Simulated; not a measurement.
CsBr (CsCl type, space group No. 221), plane-wave PAW PBEsol, all energies at zero smearing, with the estimated change up to a 700 eV cutoff added, with one set of potentials and settings (totals compare only within such a set). Cell of 2 atoms (1 Cs, 1 Br): -8325.832 eV.

```csv
element,reference phase,E (eV/atom)
Cs,"P6_3/mmc, 2 atoms in the cell",-5585.7977
Br,"Cmce, 4 atoms in the cell",-2736.4737
```

Formation energy per atom, worked out: (-8325.832 − 1×(-5585.7977) − 1×(-2736.4737))/2 = -1.780 eV/atom (-172 kJ per mol of atoms), at 0 K, without zero-point energy or fitted corrections.

Measured, for comparison: ΔH_f (eV/atom) -2.10 [room temperature; 298 K; as given in Amanda Wang, Ryan Kingsbury, Matthew McDermott et al., Scientific Reports (2021), doi:10.1038/s41598-021-94550-5] against -1.78. The calculation is for a static lattice.

Space group Pm-3m (CsCl type). The cell was relaxed with PBEsol under the symmetry of its start. The references are the lowest solids computed at this level, not always the standard phases. Spin–orbit coupling is left out wherever it is not named.

Potentials: the later of the program's two PAW sets.
